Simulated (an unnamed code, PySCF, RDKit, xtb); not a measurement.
# Solving CClF3, step by step, part 2 of 2

Task: start from the formula CClF3, draw up candidate structures, narrow them down in stages, and characterise the one that lies lowest at 600 K.

xtb, the unnamed code and PySCF; isolated molecules. Earlier steps stand in the parts before.

### 13 Frequencies after a tight-binding relaxation (GFN2-xTB)

File start.xyz:

```xyz
5
c223
C     -0.755586     0.208785    -0.242162
Cl     0.318415     0.838821     1.000965
F     -0.053904    -0.223892    -1.271152
F     -1.467424    -0.791824     0.237898
F     -1.576130     1.154760    -0.654749
```

Run with:

```
xtb start.xyz --gfn 2 --ohess tight
```

Standard output (excerpt; [...] marks lines left out):

```text
* xtb version 6.7.1
[...]
          :  # basis functions                  26          :
[...]
          :  # electrons                        32          :
[...]
          :  Hamiltonian                  GFN2-xTB          :
[...]
          :  net charge                          0          :
          :  unpaired electrons                  0          :
[...]
   *** convergence criteria satisfied after 10 iterations ***
[...]
   *** GEOMETRY OPTIMIZATION CONVERGED AFTER 5 ITERATIONS ***
[...]
   *** convergence criteria satisfied after 3 iterations ***
[...]
         ::                     SUMMARY                     ::
         :::::::::::::::::::::::::::::::::::::::::::::::::::::
         :: total energy             -20.881410640989 Eh    ::
         :: gradient norm              0.000139755683 Eh/a0 ::
         :: HOMO-LUMO gap              7.156079487099 eV    ::
         ::.................................................::
         :: SCC energy               -20.922499743015 Eh    ::
         :: -> isotropic ES            0.043967074269 Eh    ::
         :: -> anisotropic ES          0.004004179185 Eh    ::
         :: -> anisotropic XC         -0.020231989877 Eh    ::
         :: -> dispersion             -0.002297130205 Eh    ::
         :: repulsion energy           0.041089102026 Eh    ::
         :: add. restraining           0.000000000000 Eh    ::
         :: total charge              -0.000000000000 e     ::
         :::::::::::::::::::::::::::::::::::::::::::::::::::::
[...]
        16        2.0000           -0.4912353             -13.3672 (HOMO)
        17                         -0.2282542              -6.2111 (LUMO)
[...]
     #   Z          covCN         q      C6AA      α(0)
     1   6 C        3.241     0.551    17.433     6.769
     2  17 Cl       0.964    -0.085   101.798    15.436
     3   9 F        0.816    -0.155    10.783     3.879
     4   9 F        0.816    -0.155    10.783     3.879
     5   9 F        0.816    -0.155    10.783     3.879
[...]
          | TOTAL ENERGY              -20.881410640989 Eh   |
          | TOTAL ENTHALPY            -20.862468775367 Eh   |
          | TOTAL FREE ENERGY         -20.895438803922 Eh   |
          | GRADIENT NORM               0.000139775852 Eh/α |
[...]
```

### 14 Electronic excitations (TD-CAM-B3LYP/def2-SVPD)

An in-house driver calls PySCF's response routines at TD-CAM-B3LYP/def2-SVPD; it has no typed input.

Standard output:

```text
coarse grid: 5968 points
cycle   1  E = -797.1163981946  dE =  9.442e-01  |g| = 9.772e-01  |ddm| = 2.510e+00
cycle   2  E = -797.0213274202  dE =  9.507e-02  |g| = 1.303e+00  |ddm| = 1.791e+00
cycle   3  E = -797.3041486376  dE = -2.828e-01  |g| = 4.159e-02  |ddm| = 1.011e+00
cycle   4  E = -797.3043964891  dE = -2.479e-04  |g| = 2.416e-02  |ddm| = 6.739e-02
cycle   5  E = -797.3044969490  dE = -1.005e-04  |g| = 4.578e-03  |ddm| = 2.250e-02
cycle   6  E = -797.3045025320  dE = -5.583e-06  |g| = 7.262e-04  |ddm| = 7.246e-03
final grid: 57768 points
cycle   7  E = -797.3921944163  dE = -1.598e-05  |g| = 3.405e-03  |ddm| = 2.238e-02
cycle   8  E = -797.3921941206  dE =  2.957e-07  |g| = 3.757e-03  |ddm| = 4.340e-03
cycle   9  E = -797.3921961447  dE = -2.024e-06  |g| = 2.521e-04  |ddm| = 2.212e-03
cycle  10  E = -797.3921961570  dE = -1.232e-08  |g| = 7.594e-05  |ddm| = 3.678e-04
cycle  11  E = -797.3921961582  dE = -1.213e-09  |g| = 2.154e-05  |ddm| = 1.008e-04
cycle  12  E = -797.3921961583  dE = -1.141e-10  |g| = 3.782e-06  |ddm| = 2.780e-05
converged SCF energy = -797.3921961583

Static polarisability (au): isotropic 30.923, principal 28.355 28.356 36.058

Singlet excitations
state   eV       nm        f      main configurations
  1   7.9320    156.3   0.00010   H->L 0.90
  2   7.9320    156.3   0.00010   H-1->L 0.90
  3   9.8288    126.1   0.09135   H->L+1 0.68, H->L+4 0.17
  4   9.8289    126.1   0.09134   H-1->L+1 0.68, H-1->L+4 0.17
  5  10.8344    114.4   0.14145   H-2->L 0.61
  6  10.9428    113.3   0.00035   H-1->L+2 0.42, H->L+3 0.42
  7  10.9430    113.3   0.00035   H-1->L+3 0.42, H->L+2 0.41
  8  10.9836    112.9   0.00000   H-1->L+3 0.31, H->L+2 0.30, H->L+3 0.14

Triplet excitations (Tamm-Dancoff, eV): 7.0479 7.0479 9.1672
```

The roots found:

```
excited state  energy (eV)  strength
            1        7.932    0.0001
            2        7.932    0.0001
            3        9.829    0.0914
            4        9.829    0.0913
            5       10.834    0.1414
            6       10.943    0.0003
            7       10.943    0.0003
            8       10.984    0.0000
```

### 15 NMR shieldings (GIAO PBE0/pcSseg-1)

An in-house driver calls PySCF's response routines at GIAO PBE0/pcSseg-1; it has no typed input.

Standard output:

```text
coarse grid: 5968 points
cycle   1  E = -797.1146428788  dE =  9.177e-01  |g| = 9.301e-01  |ddm| = 1.933e+00
cycle   2  E = -796.9231110918  dE =  1.915e-01  |g| = 1.471e+00  |ddm| = 1.122e+00
cycle   3  E = -797.2696090278  dE = -3.465e-01  |g| = 2.644e-02  |ddm| = 6.846e-01
cycle   4  E = -797.2697112251  dE = -1.022e-04  |g| = 1.202e-02  |ddm| = 2.341e-02
cycle   5  E = -797.2697372575  dE = -2.603e-05  |g| = 2.383e-03  |ddm| = 9.410e-03
cycle   6  E = -797.2697381074  dE = -8.499e-07  |g| = 7.690e-04  |ddm| = 2.429e-03
final grid: 57768 points
cycle   7  E = -797.3165544088  dE = -3.056e-05  |g| = 4.927e-03  |ddm| = 1.130e-02
cycle   8  E = -797.3165522417  dE =  2.167e-06  |g| = 6.153e-03  |ddm| = 5.463e-03
cycle   9  E = -797.3165576885  dE = -5.447e-06  |g| = 5.557e-04  |ddm| = 2.934e-03
cycle  10  E = -797.3165577224  dE = -3.393e-08  |g| = 1.246e-04  |ddm| = 4.164e-04
cycle  11  E = -797.3165577255  dE = -3.057e-09  |g| = 4.885e-05  |ddm| = 1.568e-04
cycle  12  E = -797.3165577260  dE = -5.214e-10  |g| = 6.390e-06  |ddm| = 3.872e-05
converged SCF energy = -797.3165577260

GIAO shielding tensors (ppm)
atom      isotropic    diamagn.    paramagn.     s11        s22        s33       span
  0 C       48.574     237.022    -188.447     44.621     44.621     56.480     11.859
  1 Cl     597.293    1145.617    -548.324    367.534    367.539   1056.806    689.271
  2 F      211.530     472.630    -261.101    157.423    162.220    314.947    157.523
  3 F      211.528     471.165    -259.637    157.419    162.216    314.948    157.529
  4 F      211.526     469.396    -257.869    157.418    162.214    314.946    157.528
```

Isotropic shieldings, averaged over atoms that the bond graph makes equivalent (absolute, not shifts):

```csv
atoms,shielding (ppm)
C1,48.6
Cl2,597.3
"F3, F4, F5",211.5
```

### 16 The cation at the same geometry (PBE0/def2-TZVPD)

File input.yaml:

```yaml
crystal:
  periodic: [false, false, false]
  atoms:
    - {symbol: C, position_ang: [-0.755586, 0.208785, -0.242162]}
    - {symbol: Cl, position_ang: [0.318415, 0.838821, 1.000965]}
    - {symbol: F, position_ang: [-0.053904, -0.223892, -1.271152]}
    - {symbol: F, position_ang: [-1.467424, -0.791824, 0.237898]}
    - {symbol: F, position_ang: [-1.576130, 1.154760, -0.654749]}
basis:
  gaussian: {orbitals: def2-TZVPD}
total_charge: 1
magnetization: {spin_polarized: true, initial_magnetization: 1}
hamiltonian: {xc: {name: PBE0}}
```

Run with:

```
dft run input.yaml --threads 1 --pin off --max-ram 2610MiB --events-out events.jsonl --progress --plain --runs-dir runs
```

Standard output (excerpt; [...] marks lines left out):

```text
Warning: RAYON_NUM_THREADS=1 ignored (pool sized by the plan → 1); use --threads N
Functional definition: PBE0
  name "PBE0"
[...]
1073 factors; their error is unknown
[...]
mean field -21689.01388721 eV, -797.0565590133 hartree, gradient 2.0e-6 eV, S^2 0.754682; 5 other end points of the search recorded, 0 dependent functions left out
reference -21689.01391836 eV, -797.0565601580 hartree; 25, 24 occupied and 178, 179 virtual orbitals, 1073 factors
Total energy: -21689.01391836 eV, -797.0565601580 hartree
```

It took 2.2 min on 1 thread of Intel Xeon 6975P-C (Granite Rapids), shared host; peak memory 0.86 GiB.

Difference from the parent: 12.86 eV.

### 17 The anion at the same geometry (PBE0/def2-TZVPD)

Edit input.yaml of step 16 so:

```diff
@@ -1 +1,3 @@
+basis:
+  gaussian: {orbitals: def2-TZVPD}
 crystal:
@@ -8,6 +10,5 @@
     - {symbol: F, position_ang: [-1.576130, 1.154760, -0.654749]}
-basis:
-  gaussian: {orbitals: def2-TZVPD}
-total_charge: 1
+total_charge: -1
 magnetization: {spin_polarized: true, initial_magnetization: 1}
-hamiltonian: {xc: {name: PBE0}}
+hamiltonian: {xc: pbe0}
+scf: {lower_state_search: off}
```

Run with:

```
dft run input.yaml --threads 1 --pin off --max-ram 2610MiB --events-out events.jsonl --progress --plain --runs-dir runs
```

Standard output (excerpt; [...] marks lines left out):

```text
Warning: RAYON_NUM_THREADS=1 ignored (pool sized by the plan → 1); use --threads N
Functional definition: PBE0
  name "PBE0"
[...]
1073 factors; their error is unknown
[...]
a density is far from that of the atoms, so the factors are made again for it
1350 factors; integrals over basis functions are off by at most 4.6e-4 eV
[...]
mean field -21700.91100695 eV, -797.4937700995 hartree, gradient 4.0e-6 eV, S^2 0.750285; 0 other end points of the search recorded, 0 dependent functions left out
reference -21700.91103023 eV, -797.4937709552 hartree; 26, 25 occupied and 177, 178 virtual orbitals, 1350 factors
Total energy: -21700.91103023 eV, -797.4937709552 hartree
Checks for a lower state left out: stability, starts, cluster_reference, orbital_swaps, neighbouring_geometries, increment
```

It took 11 s on 1 thread of Intel Xeon 6975P-C (Granite Rapids), shared host.

Parent less the species with the added electron: -0.96 eV. The extra electron isn't bound at this geometry, so the number measures the basis, not the molecule.

### 18 The triplet at the same geometry (PBE0/def2-TZVPD)

File input.yaml:

```yaml
crystal:
  periodic: [false, false, false]
  atoms:
    - {symbol: C, position_ang: [-0.755586, 0.208785, -0.242162]}
    - {symbol: Cl, position_ang: [0.318415, 0.838821, 1.000965]}
    - {symbol: F, position_ang: [-0.053904, -0.223892, -1.271152]}
    - {symbol: F, position_ang: [-1.467424, -0.791824, 0.237898]}
    - {symbol: F, position_ang: [-1.576130, 1.154760, -0.654749]}
basis:
  gaussian:
    orbitals: def2-TZVPD
magnetization:
  spin_polarized: true
  initial_magnetization: 2
hamiltonian:
  xc: {name: PBE0}
```

Run with:

```
dft run input.yaml --threads 1 --pin off --max-ram 2610MiB --events-out events.jsonl --progress --plain --runs-dir runs
```

Standard output:

```text
Warning: RAYON_NUM_THREADS=1 ignored (pool sized by the plan → 1); use --threads N
Functional definition: PBE0
  name "PBE0"
  parameter a = 0.25
  parameter kappa = 0.804
  parameter beta = 0.06672455060314922
  exchange = (1 - a)*pbe_x(kappa = kappa, mu = beta*pi^2/3) + a*exact_x
  correlation = pbe_c(beta = beta)
1073 factors; their error is unknown
mean field evaluation 1: about -21692.6690 eV, gradient 2.7e1 eV
mean field evaluation 2: about -21690.2618 eV, gradient 4.0e1 eV
mean field evaluation 4: about -21694.7659 eV, gradient 1.9e0 eV
mean field evaluation 8: about -21694.8330 eV, gradient 2.3e-1 eV
mean field evaluation 16: about -21694.8331 eV, gradient 2.7e-4 eV
mean field evaluation 32: about -21694.8118 eV, gradient 1.9e0 eV
mean field -21694.83307475 eV, -797.2704102109 hartree, gradient 5.2e-6 eV, S^2 2.005792; 1 other end points of the search recorded, 0 dependent functions left out
reference -21694.83312202 eV, -797.2704119482 hartree; 26, 24 occupied and 177, 179 virtual orbitals, 1073 factors
Total energy: -21694.83312202 eV, -797.2704119482 hartree
```

Wall time 35 s (1 thread of Intel Xeon 6975P-C (Granite Rapids), shared host); peak memory 0.82 GiB.

It lies 7.04 eV above the singlet.

### 19 Stability of the closed-shell solution (PBE0/def2-SVP)

File run.py:

```python
from pyscf import gto, dft

molecule = gto.Mole()
molecule.atom = [
    ('C', (-0.755586, 0.208785, -0.242162)),
    ('Cl', (0.318415, 0.838821, 1.000965)),
    ('F', (-0.053904, -0.223892, -1.271152)),
    ('F', (-1.467424, -0.791824, 0.237898)),
    ('F', (-1.576130, 1.154760, -0.654749)),
]
molecule.verbose = 3
molecule.max_memory = 1860
molecule.basis = 'def2-svp'
molecule.build()

mf = dft.RKS(molecule, xc='pbe0')
mf = mf.density_fit(auxbasis='def2-universal-jkfit')
mf.max_cycle = 100
mf.grids.level = 3
mf.kernel()
if not mf.converged:
    mf = mf.newton().run(mf.mo_coeff, mf.mo_occ)

e_final = mf.e_tot
print('Final energy', e_final)
mo_i, mo_e, stable_i, stable_e = mf.stability(internal=True, external=True, return_status=True)
print('stable: internal', stable_i, 'external', stable_e)
```

Run with:

```
OMP_NUM_THREADS=1 python run.py
```

Standard output:

```text
converged SCF energy = -796.959213024465
Final energy -796.9592130244652
<class 'pyscf.df.df_jk.DFRKS'> wavefunction is stable in the internal stability analysis
<class 'pyscf.df.df_jk.DFRKS'> wavefunction is stable in the real -> complex stability analysis
<class 'pyscf.df.df_jk.DFRKS'> wavefunction is stable in the RHF/RKS -> UHF/UKS stability analysis
stable: internal True external True
```

### 20 What came out

What follows sums up all 2 parts.

```
                                                       quantity                                                                   value
                                         lowest structure found                                                FC(F)(F)Cl, singlet, C3v
                                                  next finalist               [F][C][Cl]([F])[F] ‡, singlet, 189.6 kcal/mol higher in G
                      share at equilibrium, among the finalists                                                                 100.0 %
                                                         funnel  11 starts, 6 minima at GFN2-xTB, 5 screening runs, 3 relaxed, 2 ranked
harmonic wavenumbers, lowest and highest (PBE0-D3(BJ)/def2-SVP)                                                       354 and 1294 cm⁻¹
                            rotational constants, same geometry                                                      0.193, 0.1106 cm⁻¹
                                dipole moment (PBE0/def2-TZVPD)                                                                  0.31 D
                                  HOMO energy (PBE0/def2-TZVPD)                                                               -10.07 eV
                                  LUMO energy (PBE0/def2-TZVPD)                                                                -0.27 eV
                                HOMO–LUMO gap (PBE0/def2-TZVPD)                                                                 9.80 eV
                     lowest excitation (TD-CAM-B3LYP/def2-SVPD)                                                     7.93 eV (f = 0.000)
            lowest triplet excitation, same level, Tamm-Dancoff                                                                 7.05 eV
                                     vertical ionisation energy                                                                12.86 eV
                                     vertical electron affinity                      -0.96 eV (unbound: the value depends on the basis)
                                  vertical triplet less singlet                                                                +7.04 eV
```

In words: `FC(F)(F)Cl` comes out lowest. The margin of 189.6 kcal/mol over the next finalist is beyond the usual error of the last level; it says nothing of structures that weren't ranked. GFN2-xTB, HF/STO-3G, r2SCAN-D4/def2-SVP, PBE0-D3(BJ)/def2-SVP, HF/def2-TZVP and MP2/def2-TZVP already put its bonding pattern lowest among the structures in one piece. A large T1 diagnostic among the finalists warns that one reference determinant may not suffice. It concerns: the finalist [F][C][Cl]([F])[F] ‡ (singlet). A candidate that fell apart on refinement lay below the next finalist; fragments are not ranked, and their entropy would favour them further. Measured dipole moment: 0.5 D (NIST CCCBDB Release 22 (SRD 101), experimental dipoles); the calculated dipole moment, 0.31 D, differs by -0.19 D. The search is not exhaustive (a finite list of starts, one conformer a finalist), so a lower isomer can't be ruled out.

‡ marks the bonded skeleton alone, with all bonds drawn single: no Lewis structure was assigned that passes a check against the bond lengths.
